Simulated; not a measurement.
Grey tin (α-Sn) was calculated with HSE06-D3(BJ) (plane waves, PAW).

Numerical settings: plane-wave cutoff 460 eV, 8×8×8 k mesh, Fermi–Dirac smearing 0.01 eV, scalar-relativistic PAW data made under PBE.

Cell (relaxed at this level):

```xyz
2
Lattice="0.0000 3.2291 3.2291 3.2291 0.0000 3.2291 3.2291 3.2291 0.0000" Properties=species:S:1:pos:R:3 pbc="T T T"
Sn     0.0000     0.0000     0.0000
Sn     1.6146     1.6146     1.6146
```

Q: Give the computed bulk modulus and width of the whole s-p valence band.

A: 
- bulk modulus = 48.5 GPa
- width of the whole s-p valence band = 11.90 eV

The run finds no gap.

Measured, for comparison: bulk modulus 42.8 GPa (0 K value with the zero-point phonon effect removed; as tabulated in Mejia-Rodriguez and Trickey (2018), arXiv:1807.09216). Computed (rounded) less measured: bulk modulus +13 %.

Spin–orbit coupling is not included; it splits the p-like valence bands and can shift volumes and moduli, but unstrained grey tin stays gapless with it, since cubic symmetry keeps the bands touching at Γ.

The program is a first-principles code.
